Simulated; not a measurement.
Grey tin (α-Sn), treated with LC-ωPBE (plane waves, PAW).

Run with plane-wave cutoff 460 eV, 8×8×8 k mesh, Fermi–Dirac smearing 0.01 eV, scalar-relativistic PAW data made under PBE.

Energies at three volumes about the minimum:

| V (Å³/atom) | E − E_lowest (meV/atom) |
|---|---|
| 31.835 | 4.20 |
| 32.652 | 0.00 |
| 33.468 | 3.85 |

### Question
Fit a parabola by hand: where is the minimum, what lattice constant follows, and what is the bulk modulus?

### Answer
Slopes: (0.00 − 4.20)/(32.652 − 31.835) = -5.141 and (3.85 − 0.00)/(33.468 − 32.652) = 4.718 meV/Å³. Curvature E″ = 2 × (4.718 − (-5.141))/(33.468 − 31.835) = 12.075 meV/Å⁶. From the middle of the first interval, the slope vanishes at V0 = 32.2435 − (-5.141)/12.075 = 32.669 Å³/atom. B = V0 E″ = 32.669 × 12.075 meV/Å³ × 0.1602 GPa per meV/Å³ = 63.2 GPa. With 8 atoms in the cube, a = (8 × 32.669)^(1/3) = 6.394 Å. The full Birch–Murnaghan fit to all volumes gives V0 = 32.651 Å³/atom and B0 = 63.1 GPa.

Measured, for comparison: bulk modulus 42.8 GPa (0 K value with the zero-point phonon effect removed; as tabulated in Mejia-Rodriguez and Trickey (2018), arXiv:1807.09216); lattice constant a 6.477 Å (static lattice: zero-point anharmonic expansion removed; as tabulated in Mejia-Rodriguez and Trickey (2018), arXiv:1807.09216). Computed (rounded) less measured: bulk modulus +47 %.
